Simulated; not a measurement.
# BC (doublet): from Hartree-Fock to the top rungs at distance B1–C2 = 1.489 Å, cc-pVDZ

How much of the correlation energy of BC (doublet) does each wave-function method recover here?

Computed with an electronic-structure code, Gaussian basis. Level: cc-pVDZ, core rule «outside noble gas», up to 2 orbitals frozen.

Plan: UHF; CCSD(T) on ROHF; BCCD(T) on ROHF; CISD; CCSDT(Q) on ROHF; CCSDT(Q) on UHF; CASSCF and MRCISD+Q, 3 electrons in 3 orbitals; CASSCF and NEVPT2, 3 electrons in 3 orbitals; CASSCF and MRCISD+Q, 7 electrons in 8 orbitals; CASSCF and NEVPT2, 7 electrons in 8 orbitals; Full CI; Full CI in the symmetry of the determinant.

29 further runs of the same task are left out: 3 for a known fault of the program, 19 that didn't finish, 7 set aside as unsound or not needed.

## (1) What is computed

The geometry derives from a PBE0/def2-TZVP stationary point (not a proven minimum). One bond is set to the value named and the two fragments are kept rigid.

2 atoms, charge 0, spin multiplicity 2.

Atoms are counted from 1 here; the program's logs count them from 0.

Bond lengths: B1–C2 1.489 Å.

In the tables R marks a restricted open-shell determinant and U an unrestricted one; 'pair' is the active space of 3 electrons in 3 orbitals; 'valence' is the active space of 7 electrons in 8 orbitals; energies count from the table's Hartree-Fock row.

## (2) UHF

Input file in.yaml:

```yaml
crystal:
  periodic: [false, false, false]
  atoms:
    - {symbol: B, position_ang: [0.000000, 0.000000, 0.000000]}
    - {symbol: C, position_ang: [0.000000, 0.000000, 1.488912]}
basis:
  gaussian: {orbitals: cc-pVDZ}
magnetization: {spin_polarized: true, initial_magnetization: 1}
hamiltonian: {xc: hf}
output: {orbitals: {seedname: orbitals}}
```

Run with:

```sh
$ dft run in.yaml --threads 1 --pin off --events-out ev --progress --plain --max-ram 2393MiB
```

What it wrote:

```text
Functional definition: HF
  name "HF"
  cite "Fock, Z. Phys. 61, 126 (1930) doi:10.1007/BF01340294"
  parent pbe
  exchange = exact_x
  correlation = 0
266 factors; integrals over basis functions are off by at most 1.4e-3 eV
mean field evaluation 1: about -1692.3021 eV, gradient 9.5e0 eV
mean field evaluation 2: about -1692.3041 eV, gradient 9.6e0 eV
mean field evaluation 4: about -1693.0539 eV, gradient 1.3e0 eV
mean field evaluation 8: about -1693.0477 eV, gradient 3.1e-1 eV
mean field evaluation 16: about -1695.5951 eV, gradient 1.5e-4 eV
mean field evaluation 32: about -1694.8903 eV, gradient 9.2e-1 eV
mean field evaluation 64: about -1692.7175 eV, gradient 9.3e0 eV
mean field evaluation 96: about -1695.2495 eV, gradient 2.8e-1 eV
mean field evaluation 128: about -1693.7852 eV, gradient 2.5e0 eV
mean field evaluation 160: about -1693.9614 eV, gradient 3.5e0 eV
mean field evaluation 192: about -1693.2733 eV, gradient 4.5e0 eV
mean field -1695.59510925 eV, -62.3119709494 hartree, gradient 1.9e-5 eV, S^2 2.199952; 6 other end points of the search recorded, 0 dependent functions left out
reference -1695.59510925 eV, -62.3119709494 hartree; 6, 5 occupied and 22, 23 virtual orbitals, 266 factors
Total energy: -1695.59510925 eV, -62.3119709494 hartree
```

Run time: 0.77 s. Hardware: 1 thread of Arm Neoverse V2, shared host.

From the report: ⟨S²⟩ of the determinant 2.200 (pure doublet: 0.75). The determinant is far from a pure spin state, so its energy mixes those of several spin states (harmless only where they are near-degenerate, as at dissociation).

## (3) CCSD(T) on ROHF

Input file in.yaml:

```yaml
crystal:
  periodic: [false, false, false]
  atoms:
    - {symbol: B, position_ang: [0.000000, 0.000000, 0.000000]}
    - {symbol: C, position_ang: [0.000000, 0.000000, 1.488912]}
basis:
  gaussian: {orbitals: cc-pVDZ}
magnetization: {spin_polarized: false, initial_magnetization: 1}
correlation: {method: ccsd_t, electrons: outside_noble_gas}
output: {forces: true}
```

Same command.

What it wrote, cut to the lines that bear on the results:

```text
Functional definition: HF
  name "HF"
  cite "Fock, Z. Phys. 61, 126 (1930) doi:10.1007/BF01340294"
  parent pbe
[...]
266 factors; integrals over basis functions are off by at most 1.4e-3 eV
[...]
mean field -1694.04118167 eV, -62.2548651640 hartree, gradient 1.7e-6 eV, S^2 0.750000; 17 other end points of the search recorded, 0 dependent functions left out
[...]
determinant -1694.04118167 eV, -62.2548651640 hartree, with singles and doubles -1698.95762616 eV, -62.4355411665 hartree
determinant -1693.78721947 eV, -62.2455322252 hartree, with singles and doubles -1698.32391037 eV, -62.4122525409 hartree
determinant -1693.78275981 eV, -62.2453683359 hartree, with singles and doubles -1698.26784295 eV, -62.4101921013 hartree
determinant -1692.98365888 eV, -62.2160019182 hartree, with singles and doubles -1699.44990040 eV, -62.4536319111 hartree
[...]
unrestricted determinant -1695.59510925 eV, -62.3119709494 hartree, S^2 2.2000
2 core orbitals not correlated: weight in the atoms' cores, before any rotation towards them, 1.000 or more for the frozen orbitals, at most 0.000 for the correlated occupied ones
reference -1692.98365888 eV, -62.2160019182 hartree; 4, 3 occupied and 22, 23 virtual orbitals, 266 factors
second order -5.81845845 eV of doubles, -0.04524649 eV of singles
cycle   1  -6.47703798 eV  change   -4.0e-6 eV  update   3.5e-6
[...]
cycle   4  -6.47703088 eV  change    9.0e-7 eV  update   8.1e-7
perturbative correction -0.54836386 eV, -0.0201520003 hartree
WARN: the results are in doubt because among natural orbitals full CI differs from the method by -0.081 eV
[...]
Total energy: -1700.00905362 eV, -62.4741804129 hartree
Atom 0 at     0.000000     0.000000     0.000000 Å, force     0.000000     0.000000     1.664404 eV/Å
Atom 1 at     0.000000     0.000000     1.488912 Å, force    -0.000000     0.000000    -1.664404 eV/Å
Dipole moment:    -0.000000    -0.000000    -0.178308 e Å
In doubt: among natural orbitals full CI differs from the method by -0.081 eV
```

Run time: 1.8 s. Hardware: 1 thread of Arm Neoverse V2, shared host.

From the report: correlation -7.0254 eV; T1 0.058; largest double amplitude 0.28. The program marks this result as in doubt; its last lines say why.

## (4) BCCD(T) on ROHF

Changes to in.yaml since step 3:

```diff
@@ -8,3 +8,2 @@
 magnetization: {spin_polarized: false, initial_magnetization: 1}
-correlation: {method: ccsd_t, electrons: outside_noble_gas}
-output: {forces: true}
+correlation: {method: bccd_t, electrons: outside_noble_gas}
```

Same command.

What it wrote, cut to the lines that bear on the results:

```text
Functional definition: HF
  name "HF"
  cite "Fock, Z. Phys. 61, 126 (1930) doi:10.1007/BF01340294"
  parent pbe
[...]
266 factors; integrals over basis functions are off by at most 1.4e-3 eV
[...]
mean field -1694.04118167 eV, -62.2548651640 hartree, gradient 1.7e-6 eV, S^2 0.750000; 17 other end points of the search recorded, 0 dependent functions left out
[...]
determinant -1694.04118167 eV, -62.2548651640 hartree, with singles and doubles -1698.95762616 eV, -62.4355411665 hartree
determinant -1693.78721947 eV, -62.2455322252 hartree, with singles and doubles -1698.32391037 eV, -62.4122525409 hartree
determinant -1693.78275981 eV, -62.2453683359 hartree, with singles and doubles -1698.26784295 eV, -62.4101921013 hartree
determinant -1692.98365888 eV, -62.2160019182 hartree, with singles and doubles -1699.44990040 eV, -62.4536319111 hartree
[...]
determinant -1692.98365888 eV, -62.2160019182 hartree, with singles and doubles -1699.46069282 eV, -62.4540285254 hartree
determinant -1692.98365888 eV, -62.2160019182 hartree, with singles and doubles -1699.46069373 eV, -62.4540285586 hartree
[...]
unrestricted determinant -1695.59510925 eV, -62.3119709494 hartree, S^2 2.2000
2 core orbitals not correlated: weight in the atoms' cores, before any rotation towards them, 1.000 or more for the frozen orbitals, at most 0.000 for the correlated occupied ones
reference -1692.98365888 eV, -62.2160019182 hartree; 4, 3 occupied and 22, 23 virtual orbitals, 266 factors
second order -5.81845845 eV of doubles, -0.04524649 eV of singles
cycle   1  -6.34782101 eV  change    1.3e-1 eV  update   3.8e-2
[...]
cycle  21  -6.51343601 eV  change   -5.2e-6 eV  update   5.6e-6
perturbative correction -0.40792434 eV, -0.0149909429 hartree
WARN: the results are in doubt because among natural orbitals full CI differs from the method by -0.118 eV
Total energy: -1699.90501922 eV, -62.4703572195 hartree
In doubt: among natural orbitals full CI differs from the method by -0.118 eV
```

Run time: 1.7 s. Hardware: 1 thread of Arm Neoverse V2, shared host.

From the report: correlation -6.9214 eV; largest double amplitude 0.19. The program marks this result as in doubt; its last lines say why.

## (5) CISD

Changes to in.yaml since step 4:

```diff
@@ -8,2 +8,2 @@
 magnetization: {spin_polarized: false, initial_magnetization: 1}
-correlation: {method: bccd_t, electrons: outside_noble_gas}
+correlation: {active_space: {ras: {orbitals: [3, 1, 22], electrons: 7, max_holes: 2, max_particles: 2}, fixed_orbitals: true}}
```

Same command.

What it wrote, cut to the lines that bear on the results:

```text
Functional definition: HF
  name "HF"
  cite "Fock, Z. Phys. 61, 126 (1930) doi:10.1007/BF01340294"
  parent pbe
[...]
266 factors; integrals over basis functions are off by at most 1.4e-3 eV
[...]
mean field -1694.04118167 eV, -62.2548651640 hartree, gradient 1.7e-6 eV, S^2 0.750000; 17 other end points of the search recorded, 0 dependent functions left out
reference -1694.04118167 eV, -62.2548651640 hartree; 6, 5 occupied and 22, 23 virtual orbitals, 266 factors
state -1698.62908339 eV, -62.4234674424 hartree
Total energy: -1698.62908339 eV, -62.4234674424 hartree
```

Wall time 0.66 s (1 thread of Arm Neoverse V2, shared host).

From the report: 3,202 determinants.

## (6) CCSDT(Q) on ROHF

Changes to in.yaml since step 5:

```diff
@@ -8,2 +8,2 @@
 magnetization: {spin_polarized: false, initial_magnetization: 1}
-correlation: {active_space: {ras: {orbitals: [3, 1, 22], electrons: 7, max_holes: 2, max_particles: 2}, fixed_orbitals: true}}
+correlation: {method: ccsdt_q, electrons: outside_noble_gas}
```

Same command.

What it wrote, cut to the lines that bear on the results:

```text
Functional definition: HF
  name "HF"
  cite "Fock, Z. Phys. 61, 126 (1930) doi:10.1007/BF01340294"
  parent pbe
[...]
493 factors; integrals over basis functions are off by at most 1.4e-7 eV
[...]
mean field -1694.04118869 eV, -62.2548654219 hartree, gradient 1.7e-6 eV, S^2 0.750000; 18 other end points of the search recorded, 0 dependent functions left out
[...]
determinant -1694.04118869 eV, -62.2548654219 hartree, with singles and doubles -1698.95764268 eV, -62.4355417736 hartree
determinant -1693.78722400 eV, -62.2455323917 hartree, with singles and doubles -1698.32392837 eV, -62.4122532024 hartree
determinant -1693.78276371 eV, -62.2453684792 hartree, with singles and doubles -1698.26785506 eV, -62.4101925461 hartree
determinant -1692.98366940 eV, -62.2160023050 hartree, with singles and doubles -1699.44991450 eV, -62.4536324294 hartree
[...]
determinant -1694.04118869 eV, -62.2548654219 hartree, with singles and doubles -1698.96055203 eV, -62.4356486904 hartree
determinant -1692.98366940 eV, -62.2160023050 hartree, with singles and doubles -1699.46070771 eV, -62.4540290727 hartree
determinant -1692.98366940 eV, -62.2160023050 hartree, with singles and doubles -1699.46070868 eV, -62.4540291082 hartree
[...]
unrestricted determinant -1695.59512200 eV, -62.3119714180 hartree, S^2 2.2000
2 core orbitals not correlated: weight in the atoms' cores, before any rotation towards them, 1.000 or more for the frozen orbitals, at most 0.000 for the correlated occupied ones
reference -1692.98366940 eV, -62.2160023050 hartree; 4, 3 occupied and 22, 23 virtual orbitals, 493 factors
second order -5.81847339 eV of doubles, -0.04524641 eV of singles
cycle   1  -5.72213638 eV  change    1.4e-1 eV  update   1.7e-1
[...]
cycle  32  -7.04545110 eV  change   -8.3e-7 eV  update   4.2e-7
perturbative correction -0.06848928 eV, -0.0025169346 hartree
Total energy: -1700.09760979 eV, -62.4774347921 hartree
```

It took 5.5 s on 1 thread of Arm Neoverse V2, shared host.

From the report: correlation -7.1139 eV; T1 0.050; largest double amplitude 0.34.

## (7) CCSDT(Q) on UHF

Changes to in.yaml since step 6:

```diff
@@ -7,3 +7,3 @@
   gaussian: {orbitals: cc-pVDZ}
-magnetization: {spin_polarized: false, initial_magnetization: 1}
+magnetization: {spin_polarized: true, initial_magnetization: 1}
 correlation: {method: ccsdt_q, electrons: outside_noble_gas}
```

Launched as before.

What it wrote, cut to the lines that bear on the results:

```text
Functional definition: HF
  name "HF"
  cite "Fock, Z. Phys. 61, 126 (1930) doi:10.1007/BF01340294"
  parent pbe
[...]
493 factors; integrals over basis functions are off by at most 1.4e-7 eV
[...]
mean field -1695.59512200 eV, -62.3119714180 hartree, gradient 1.2e-6 eV, S^2 2.199952; 16 other end points of the search recorded, 0 dependent functions left out
determinant -1695.59512200 eV, -62.3119714180 hartree, with singles and doubles -1699.45749455 eV, -62.4539109910 hartree
determinant -1695.56431489 eV, -62.3108392774 hartree, with singles and doubles -1699.69701941 eV, -62.4627133671 hartree
determinant -1695.41542976 eV, -62.3053678498 hartree, with singles and doubles -1699.71446473 eV, -62.4633544710 hartree
determinant -1695.26633392 eV, -62.2998886788 hartree, with singles and doubles -1699.64713410 eV, -62.4608801160 hartree
[...]
determinant -1695.41542976 eV, -62.3053678498 hartree, with singles and doubles -1699.74420997 eV, -62.4644475883 hartree
determinant -1695.26633392 eV, -62.2998886788 hartree, with singles and doubles -1699.67397279 eV, -62.4618664198 hartree
determinant -1694.99252690 eV, -62.2898264564 hartree, with singles and doubles -1699.64240345 eV, -62.4607062676 hartree
2 core orbitals not correlated: weight in the atoms' cores, before any rotation towards them, 1.000 or more for the frozen orbitals, at most 0.000 for the correlated occupied ones
reference -1695.56431489 eV, -62.3108392774 hartree; 4, 3 occupied and 22, 23 virtual orbitals, 493 factors
second order -2.87778050 eV of doubles, -0.00000000 eV of singles
cycle   1  -3.46107889 eV  change   -5.8e-1 eV  update   9.7e-2
[...]
cycle  49  -4.79722975 eV  change   -2.0e-7 eV  update   2.9e-7
perturbative correction -0.14960609 eV, -0.0054979225 hartree
WARN: the results are in doubt because among natural orbitals full CI differs from the method by +0.462 eV
Total energy: -1700.51115073 eV, -62.4926321416 hartree
In doubt: among natural orbitals full CI differs from the method by +0.462 eV
```

Wall time 7 s (1 thread of Arm Neoverse V2, shared host).

From the report: ⟨S²⟩ of the determinant 2.020 (pure doublet: 0.75); correlation -4.9468 eV; T1 0.110; largest double amplitude 0.50. The determinant is far from a pure spin state, so its energy mixes those of several spin states (harmless only where they are near-degenerate, as at dissociation). The program marks this result as in doubt; its last lines say why.

## (8) CASSCF and MRCISD+Q, 3 electrons in 3 orbitals

Input file in.yaml:

```yaml
crystal:
  periodic: [false, false, false]
  atoms:
    - {symbol: B, position_ang: [0.000000, 0.000000, 0.000000]}
    - {symbol: C, position_ang: [0.000000, 0.000000, 1.488912]}
basis:
  gaussian: {orbitals: cc-pVDZ}
magnetization: {spin_polarized: false, initial_magnetization: 1}
correlation: {method: fic_mrcisd_q, electrons: outside_noble_gas, active_space: {window: {electrons: 3, orbitals: 3}}}
```

Same command.

What it wrote, cut to the lines that bear on the results:

```text
Functional definition: HF
  name "HF"
  cite "Fock, Z. Phys. 61, 126 (1930) doi:10.1007/BF01340294"
  parent pbe
[...]
266 factors; integrals over basis functions are off by at most 1.4e-3 eV
[...]
mean field -1694.04118167 eV, -62.2548651640 hartree, gradient 1.7e-6 eV, S^2 0.750000; 17 other end points of the search recorded, 0 dependent functions left out
reference -1694.04118167 eV, -62.2548651640 hartree; 6, 5 occupied and 22, 23 virtual orbitals, 266 factors
state -1694.92564569 eV, -62.2873686174 hartree
contracted CI cycle   1: correlation 0.00000000 eV, 0.0000000000 hartree, residual 1.53e1 eV
contracted CI cycle   2: correlation -4.10117547 eV, -0.1507154185 hartree, residual 3.05e0 eV
contracted CI cycle   3: correlation -4.33281186 eV, -0.1592278990 hartree, residual 1.30e0 eV
contracted CI cycle   4: correlation -4.37683451 eV, -0.1608457015 hartree, residual 5.98e-1 eV
[...]
contracted CI cycle   5: correlation -4.10994622 eV, -0.1510377378 hartree, residual 2.20e-1 eV
contracted CI cycle   6: correlation -4.11131283 eV, -0.1510879598 hartree, residual 8.89e-2 eV
contracted CI cycle   7: correlation -4.11155353 eV, -0.1510968052 hartree, residual 3.69e-2 eV
contracted CI cycle   8: correlation -4.11159681 eV, -0.1510983957 hartree, residual 1.57e-2 eV
contracted CI cycle   9: correlation -4.11160317 eV, -0.1510986294 hartree, residual 5.29e-3 eV
contracted CI cycle  10: correlation -4.11160377 eV, -0.1510986516 hartree, residual 1.61e-3 eV
contracted CI cycle  11: correlation -4.11160383 eV, -0.1510986537 hartree, residual 5.82e-4 eV
state -1694.86686119 eV, -62.2852083268 hartree; corrected -1699.43854099 eV, -62.4532144604 hartree
state -1694.92564569 eV, -62.2873686174 hartree; corrected -1699.88116565 eV, -62.4694806169 hartree
the orbitals are reached from a further start. From the first start the search ends at -1694.89272642 eV, -62.2861588565 hartree
Total energy: -1699.88116565 eV, -62.4694806169 hartree
```

Wall time 0.96 s (1 thread of Arm Neoverse V2, shared host).

From the report: 9 determinants; active occupations 1.57, 1.00, 0.43.

## (9) CASSCF and NEVPT2, 3 electrons in 3 orbitals

Changes to in.yaml since step 8:

```diff
@@ -8,2 +8,2 @@
 magnetization: {spin_polarized: false, initial_magnetization: 1}
-correlation: {method: fic_mrcisd_q, electrons: outside_noble_gas, active_space: {window: {electrons: 3, orbitals: 3}}}
+correlation: {method: sc_nevpt2, electrons: outside_noble_gas, active_space: {window: {electrons: 3, orbitals: 3}}}
```

Same command.

What it wrote, cut to the lines that bear on the results:

```text
Functional definition: HF
  name "HF"
  cite "Fock, Z. Phys. 61, 126 (1930) doi:10.1007/BF01340294"
  parent pbe
[...]
266 factors; integrals over basis functions are off by at most 1.4e-3 eV
[...]
mean field -1694.04118167 eV, -62.2548651640 hartree, gradient 1.7e-6 eV, S^2 0.750000; 17 other end points of the search recorded, 0 dependent functions left out
reference -1694.04118167 eV, -62.2548651640 hartree; 6, 5 occupied and 22, 23 virtual orbitals, 266 factors
state -1694.92564569 eV, -62.2873686174 hartree
state -1694.92564569 eV, -62.2873686174 hartree; corrected -1698.80275256 eV, -62.4298496668 hartree
state -1694.89272642 eV, -62.2861588565 hartree
state -1694.89272642 eV, -62.2861588565 hartree; corrected -1698.04079857 eV, -62.4018483741 hartree
state -1694.92564569 eV, -62.2873686174 hartree; corrected -1698.80275256 eV, -62.4298496668 hartree
state -1694.86686119 eV, -62.2852083268 hartree
state -1694.86686119 eV, -62.2852083268 hartree; corrected -1698.36582629 eV, -62.4137929225 hartree
state -1694.92564569 eV, -62.2873686174 hartree; corrected -1698.80275256 eV, -62.4298496668 hartree
the orbitals are reached from a further start. From the first start the search ends at -1694.89272642 eV, -62.2861588565 hartree
Total energy: -1698.80275256 eV, -62.4298496668 hartree
```

Run time: 0.72 s. Hardware: 1 thread of Arm Neoverse V2, shared host.

From the report: 9 determinants; active occupations 1.57, 1.00, 0.43.

## (10) CASSCF and MRCISD+Q, 7 electrons in 8 orbitals

Input file in.yaml:

```yaml
crystal:
  periodic: [false, false, false]
  atoms:
    - {symbol: B, position_ang: [0.000000, 0.000000, 0.000000]}
    - {symbol: C, position_ang: [0.000000, 0.000000, 1.488912]}
basis:
  gaussian: {orbitals: cc-pVDZ}
magnetization: {spin_polarized: false, initial_magnetization: 1}
correlation: {method: fic_mrcisd_q, electrons: outside_noble_gas, active_space: {window: {electrons: 7, orbitals: 8}, shells: [{species: B, l: s, shell: 2}, {species: B, l: p, shell: 2}, {species: C, l: s, shell: 2}, {species: C, l: p, shell: 2}]}}
```

Launched as before.

What it wrote, cut to the lines that bear on the results:

```text
Functional definition: HF
  name "HF"
  cite "Fock, Z. Phys. 61, 126 (1930) doi:10.1007/BF01340294"
  parent pbe
[...]
493 factors; integrals over basis functions are off by at most 1.4e-7 eV
[...]
mean field -1694.04118869 eV, -62.2548654219 hartree, gradient 1.7e-6 eV, S^2 0.750000; 18 other end points of the search recorded, 0 dependent functions left out
reference -1694.04118869 eV, -62.2548654219 hartree; 6, 5 occupied and 22, 23 virtual orbitals, 493 factors
state -1697.75792997 eV, -62.3914531447 hartree
contracted CI cycle   1: correlation 0.00000000 eV, 0.0000000000 hartree, residual 1.16e1 eV
contracted CI cycle   2: correlation -2.16680118 eV, -0.0796284748 hartree, residual 2.14e0 eV
contracted CI cycle   3: correlation -2.23161620 eV, -0.0820103827 hartree, residual 4.31e-1 eV
contracted CI cycle   4: correlation -2.23435840 eV, -0.0821111565 hartree, residual 1.18e-1 eV
contracted CI cycle   5: correlation -2.23455414 eV, -0.0821183499 hartree, residual 3.30e-2 eV
contracted CI cycle   6: correlation -2.23457040 eV, -0.0821189476 hartree, residual 7.85e-3 eV
contracted CI cycle   7: correlation -2.23457133 eV, -0.0821189818 hartree, residual 1.86e-3 eV
contracted CI cycle   8: correlation -2.23457139 eV, -0.0821189838 hartree, residual 4.39e-4 eV
state -1697.75792997 eV, -62.3914531447 hartree; corrected -1700.08573277 eV, -62.4769983199 hartree
Total energy: -1700.08573277 eV, -62.4769983199 hartree
Checks for a lower state left out: starts, orbital_swaps
```

Run time: 2.5 s. Hardware: 1 thread of Arm Neoverse V2, shared host.

From the report: 980 determinants; active occupations 1.97, 1.87, 1.65, 0.97, 0.34, 0.14, 0.05, 0.02.

[end of part 1 of 2]
